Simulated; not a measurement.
# EuO, first-principles data

EuO:
```
EuO
1.0
    0.00000     2.48407     2.48407
    2.48407     0.00000     2.48407
    2.48407     2.48407     0.00000
Eu O
1 1
Direct
  0.00000   0.00000   0.00000
  0.50000   0.50000   0.50000
```
The run is spin-polarised; directions of the spins, atom by atom: ↑ 0.

Space group Fm-3m (No. 225), rock salt; conventional cell a = 4.968 Å, b = 4.968 Å, c = 4.968 Å, α = 90.00°, β = 90.00°, γ = 90.00°.

Method: DFT-PBEsol with PAW potentials. The cell and atoms are relaxed at this level. Other levels are named where they apply.

**Cell and energy**

```json
{
  "volume_per_atom": "15.33 Å³",
  "density": "9.10 g/cm³",
  "Formation energy from the elements (no fitted shifts)": "-2.90 eV/atom"
}
```

**Electronic structure**

```json
{
 "electronic_character": "metallic (no gap)",
 "Density of states at the Fermi level": "0.76 states/eV per atom (mean over ±0.08 eV)"
}
```

**Magnetism**

```json
{
 "magnetic_order": "ferromagnetic",
 "net_moment": "3.46 μB per atom"
}
```

**Mechanics**

```json
{
  "Bulk modulus (Birch–Murnaghan fit)": "111 GPa",
  "Pressure derivative B′": "4.6",
  "mechanical_stability": "stable (all eigenvalues of C positive)",
  "hill_bulk_and_shear_moduli": "112 and 72.3 GPa",
  "Young's modulus": "178 GPa",
  "Poisson's ratio": "0.23",
  "debye_temperature_from_the_elastic_constants": "374 K"
}
```

**Charges**

```json
{
 "bader_charges": "Eu +1.41, O -1.41 e"
}
```

Measured values beside these (the calculation is for a static lattice, so differences also hold thermal and zero-point effects unless the basis says static lattice):

```tsv
quantity	measured	PBEsol	basis and source
gap (eV)	1.12	0.00 (no spin–orbit coupling)	compiled measured gap; kind and temperature not stated; temperature not stated; sources disagree; as given in Manish Kothakonda, Aaron D. Kaplan, Eric B. Isaacs et al., ACS Materials Au (2022), arXiv:2208.02841
a (Å)	5.127	4.968	0 K or low temperature; 10 K; as given in arXiv:1203.6771
B₀ (GPa)	118	111	room temperature; sources disagree; as given in arXiv:1003.2039
ΔH_f (eV/atom)	-3.06	-2.90	room temperature; 298 K; as given in Amanda Wang, Ryan Kingsbury, Matthew McDermott et al., Scientific Reports (2021), doi:10.1038/s41598-021-94550-5
```

The PBEsol relaxation kept the symmetry of its start. Spin order of the final state: ferromagnetic, chosen from 3 collinear starts compared on coarse meshes (ties went to the first, and starts can fall back to one state), not a proven ground state. Textbook magnetic order: ferromagnetic. Caveat: open 4f shells can settle in a state that is not the lowest. No Hubbard U is applied. As this level gives no gap, shear constants depend on the k-mesh and smearing (Fermi–Dirac, 0.1 eV here). Point labels and valley counts follow the cell and symmetry of the run, lower than the named group. The references are the lowest solids computed at this level, not always the standard phases (solids in place of the gases). Scalar-relativistic: spin–orbit coupling is off unless named, which matters more the heavier the elements.

Potentials: the later of the program's two PAW sets.
